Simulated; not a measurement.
# CH4 (triplet): wave-function methods side by side at distance H1–H2 along a hydrogen transfer = 1.115 Å, cc-pVDZ, part 2 of 2

Gaussian basis; cc-pVDZ, core rule «outside noble gas», up to 1 orbitals frozen. The steps go on from the part before.

**11. CASSCF and MRCISD+Q, 8 electrons in 8 orbitals**

Input file in.yaml:

```yaml
crystal:
  periodic: [false, false, false]
  atoms:
    - {symbol: H, position_ang: [-2.179461, 0.000000, 0.000000]}
    - {symbol: H, position_ang: [-1.064461, 0.000000, 0.000000]}
    - {symbol: C, position_ang: [0.173539, 0.000000, 0.000000]}
    - {symbol: H, position_ang: [0.588007, 0.000000, 0.996161]}
    - {symbol: H, position_ang: [0.588007, 0.000000, -0.996161]}
basis:
  gaussian: {orbitals: cc-pVDZ}
magnetization: {spin_polarized: false, initial_magnetization: 2}
correlation: {method: fic_mrcisd_q, electrons: outside_noble_gas, active_space: {window: {electrons: 8, orbitals: 8}, shells: [{species: C, l: s, shell: 2}, {species: C, l: p, shell: 2}, {species: H, l: s, shell: 1}]}}
```

Started as:

```bash
> dft run in.yaml --threads 1 --pin off --events-out ev --progress --plain --max-ram 2746MiB --backend cpu
```

The log of the run:

```text
Functional definition: HF
  name "HF"
  cite "Fock, Z. Phys. 61, 126 (1930) doi:10.1007/BF01340294"
  parent pbe
  exchange = exact_x
  correlation = 0
595 factors; integrals over basis functions are off by at most 1.8e-7 eV
mean field evaluation 1: about -1088.2302 eV, gradient 1.1e1 eV
mean field evaluation 2: about -1088.2300 eV, gradient 1.1e1 eV
mean field evaluation 4: about -1088.9583 eV, gradient 2.0e0 eV
mean field evaluation 8: about -1089.0087 eV, gradient 3.2e-3 eV
mean field -1089.00875001 eV, -40.0203334062 hartree, gradient 2.0e-6 eV, S^2 2.000000; 0 other end points of the search recorded, 0 dependent functions left out
reference -1089.00875001 eV, -40.0203334062 hartree; 6, 4 occupied and 28, 30 virtual orbitals, 595 factors
state -1090.88507115 eV, -40.0892869362 hartree
contracted CI cycle   1: correlation 0.00000000 eV, 0.0000000000 hartree, residual 1.46e1 eV
contracted CI cycle   2: correlation -2.65674326 eV, -0.0976335141 hartree, residual 2.85e0 eV
contracted CI cycle   3: correlation -2.75363398 eV, -0.1011941823 hartree, residual 5.35e-1 eV
contracted CI cycle   4: correlation -2.75724285 eV, -0.1013268060 hartree, residual 1.26e-1 eV
contracted CI cycle   5: correlation -2.75743369 eV, -0.1013338191 hartree, residual 3.02e-2 eV
contracted CI cycle   6: correlation -2.75744399 eV, -0.1013341976 hartree, residual 6.62e-3 eV
contracted CI cycle   7: correlation -2.75744449 eV, -0.1013342159 hartree, residual 1.37e-3 eV
state -1090.88507115 eV, -40.0892869362 hartree; corrected -1093.75496561 eV, -40.1947536124 hartree
Total energy: -1093.75496561 eV, -40.1947536124 hartree
Checks for a lower state left out: starts, orbital_swaps
```

Run time: 2.4 s. Hardware: 1 thread of AMD EPYC 7R13, shared host; peak memory 0.26 GiB.

From the report: 1,250 determinants; active occupations 1.98, 1.98, 1.97, 1.00, 1.00, 0.03, 0.02, 0.02.

**12. CASSCF and NEVPT2, 8 electrons in 8 orbitals**

Edit in.yaml of step 11 so:

```diff
@@ -11,2 +11,2 @@
 magnetization: {spin_polarized: false, initial_magnetization: 2}
-correlation: {method: fic_mrcisd_q, electrons: outside_noble_gas, active_space: {window: {electrons: 8, orbitals: 8}, shells: [{species: C, l: s, shell: 2}, {species: C, l: p, shell: 2}, {species: H, l: s, shell: 1}]}}
+correlation: {method: sc_nevpt2, electrons: outside_noble_gas, active_space: {window: {electrons: 8, orbitals: 8}, shells: [{species: C, l: s, shell: 2}, {species: C, l: p, shell: 2}, {species: H, l: s, shell: 1}]}}
```

The command is unchanged.

The log of the run:

```text
Functional definition: HF
  name "HF"
  cite "Fock, Z. Phys. 61, 126 (1930) doi:10.1007/BF01340294"
  parent pbe
  exchange = exact_x
  correlation = 0
595 factors; integrals over basis functions are off by at most 1.8e-7 eV
mean field evaluation 1: about -1088.2302 eV, gradient 1.1e1 eV
mean field evaluation 2: about -1088.2300 eV, gradient 1.1e1 eV
mean field evaluation 4: about -1088.9583 eV, gradient 2.0e0 eV
mean field evaluation 8: about -1089.0087 eV, gradient 3.2e-3 eV
mean field -1089.00875001 eV, -40.0203334062 hartree, gradient 2.0e-6 eV, S^2 2.000000; 0 other end points of the search recorded, 0 dependent functions left out
reference -1089.00875001 eV, -40.0203334062 hartree; 6, 4 occupied and 28, 30 virtual orbitals, 595 factors
state -1090.88507115 eV, -40.0892869362 hartree
state -1090.88507115 eV, -40.0892869362 hartree; corrected -1093.09618201 eV, -40.1705437617 hartree
Total energy: -1093.09618201 eV, -40.1705437617 hartree
Checks for a lower state left out: starts, orbital_swaps
```

Run time: 1.8 s. Hardware: 1 thread of AMD EPYC 7R13, shared host.

From the report: 1,250 determinants; active occupations 1.98, 1.98, 1.97, 1.00, 1.00, 0.03, 0.02, 0.02.

**13. How many determinants matter**

Natural occupations of the CASSCF valence state about the gap (report; correlated orbitals 1 to 8): 1.980, 1.978, 1.967, 1.000, 1.000, 0.032, 0.024, 0.018. The count of effectively unpaired electrons, Σ n²(2 − n)², is 2.02; a single determinant of this spin has 2.

**14. All levels against the top one**

The yardstick is UCCSDT(Q), where the cluster series has nearly closed. Rows without a time come out of other runs: HF, MP2 and CCSD of CCSD(T), CCSDT of CCSDT(Q), CASSCF and MRCISD of the multireference runs. The times of RCCSD(T), UCCSD(T) include forces.

Differences are taken before rounding.

```
          method  energy from the lowest RHF (kJ/mol)  from UCCSDT(Q) (kJ/mol)    time
             RHF                                  0.0                   +459.0        
             UHF                                -31.8                   +427.1        
            RMP2                               -379.7                    +79.3        
            UMP2                               -379.0                    +80.0        
            CISD                               -429.9                    +29.1  0.71 s
           RCCSD                               -448.4                    +10.5        
           UCCSD                               -449.0                    +10.0        
        RCCSD(T)                               -457.2                     +1.8     1 s
        UCCSD(T)                               -457.2                     +1.8     1 s
         BCCD(T)                               -457.1                     +1.8  0.83 s
          RCCSDT                               -458.5                     +0.5        
          UCCSDT                               -458.6                     +0.4        
       RCCSDT(Q)                               -458.9                     +0.1   5.5 s
       UCCSDT(Q)                               -459.0                        0   4.5 s
     CASSCF pair                                -67.5                   +391.4        
     NEVPT2 pair                               -386.8                    +72.2  0.21 s
     MRCISD pair                               -436.1                    +22.9        
   MRCISD+Q pair                               -457.7                     +1.3  0.55 s
  CASSCF valence                               -181.0                   +277.9        
  NEVPT2 valence                               -394.4                    +64.6   1.8 s
  MRCISD valence                               -447.1                    +11.9        
MRCISD+Q valence                               -457.9                     +1.0   2.4 s
```

Among the levels timed on like hardware and quicker than the yardstick, those that no quicker one beats, quickest first: NEVPT2 pair (0.21 s, +72.2 kJ/mol); MRCISD+Q pair (0.55 s, +1.3 kJ/mol); MRCISD+Q valence (2.4 s, +1.0 kJ/mol).

**15. Results**

What follows sums up all 2 parts.

```
                         quantity                                                                                    value
   UCCSDT(Q) below the RHF energy                                                                               -4.7570 eV
              RMP2 from UCCSDT(Q)                                                                             +79.3 kJ/mol
              UMP2 from UCCSDT(Q)                                                                             +80.0 kJ/mol
             RCCSD from UCCSDT(Q)                                                                             +10.5 kJ/mol
          RCCSD(T) from UCCSDT(Q)                                                                              +1.8 kJ/mol
          UCCSD(T) from UCCSDT(Q)                                                                              +1.8 kJ/mol
         RCCSDT(Q) from UCCSDT(Q)                                                                              +0.1 kJ/mol
       NEVPT2 pair from UCCSDT(Q)                                                                             +72.2 kJ/mol
     MRCISD+Q pair from UCCSDT(Q)                                                                              +1.3 kJ/mol
    NEVPT2 valence from UCCSDT(Q)                                                                             +64.6 kJ/mol
levels within 1 kcal/mol (43 meV)  RCCSD(T), UCCSD(T), BCCD(T), RCCSDT, UCCSDT, RCCSDT(Q), MRCISD+Q pair, MRCISD+Q valence
                    T1 diagnostic                                                                                    0.028
   effectively unpaired electrons                                                                                     2.02
```

What this shows: RCCSD(T) lands +1.8 kJ/mol from the yardstick (0.4 % of the correlation energy). One determinant dominates. Of the multireference levels listed MRCISD+Q valence comes nearest in total energy (+1.0 kJ/mol), which doesn't show that its space is the better one. These misses are within one basis, not against nature; the frozen cores of restricted and unrestricted runs differ, which can shift their rows.

For cost: MRCISD+Q valence gets within 1.0 kJ/mol in 2.4 s, where UCCSDT(Q) took 4.5 s; the quickest level in the cost chart, NEVPT2 pair, takes 0.21 s and misses by 72.2 kJ/mol.
